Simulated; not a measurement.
Nb (bcc (W type)): measured values beside static-lattice DFT from the program (plane waves, PAW), each functional on its own relaxed cell.

Basis and source of the measured values:
- a, V: static lattice; 0 K; static lattice: zero-point anharmonic expansion removed; as given in Daniel Mejia-Rodriguez, S. B. Trickey, Physical review. B. (2018), arXiv:1807.09216
- B₀: static lattice; 0 K; 0 K value with the zero-point phonon effect removed; as given in Daniel Mejia-Rodriguez, S. B. Trickey, Physical review. B. (2018), arXiv:1807.09216
- C11, C12, C44: 0 K or low temperature; 4 K; as given in Rui Wang, Xiaoxiao Ma, Linfeng Zhang et al., Physical Review Materials (2022), arXiv:2209.12322

| quantity | measured | LDA | PBE | PBEsol | r²SCAN |
|---|---|---|---|---|---|
| a (Å) | 3.294 | 3.248 | 3.309 | 3.270 | (withheld) |
| V (Å³/atom) | 17.87 | 17.13 | 18.11 | 17.48 | (withheld) |
| B₀ (GPa) | 173 | 188 | 168 | 181 | (withheld) |
| C11 (GPa) | 253 | 276 | – | 265 | (withheld) |
| C12 (GPa) | 133 | 148 | – | 142 | (withheld) |
| C44 (GPa) | 30.8 | 10.7 | – | 15.7 | (withheld) |

Some entries are withheld; supply them.


- a (Å), r²SCAN: 3.302
- V (Å³/atom), r²SCAN: 18.01
- B₀ (GPa), r²SCAN: 172
- C11 (GPa), r²SCAN: 252
- C12 (GPa), r²SCAN: 137
- C44 (GPa), r²SCAN: 11.8

Errors where the measurement is reduced to the static lattice: a: LDA -1.4 %, PBE 0.5 %, PBEsol -0.7 %, r²SCAN 0.3 %; V: LDA -4.2 %, PBE 1.4 %, PBEsol -2.2 %, r²SCAN 0.8 %; B₀: LDA 8.3 %, PBE -2.9 %, PBEsol 4.5 %, r²SCAN -0.5 %.

Where the basis is not the static lattice, differences also hold thermal and zero-point effects, which the calculations leave out.

All cells were relaxed under the symmetry of their starts (and spin orders); stability against distortions was not tested throughout. Rows with no word on spin ran without spin polarisation. Scalar-relativistic: spin–orbit coupling is off unless named, which matters more the heavier the elements.

Potentials: the earlier of the program's two PAW sets. The files were generated under PBE; for other functionals the program regenerates the frozen cores, and for LDA and PBEsol the local potential too.

The program is a plane-wave DFT code.
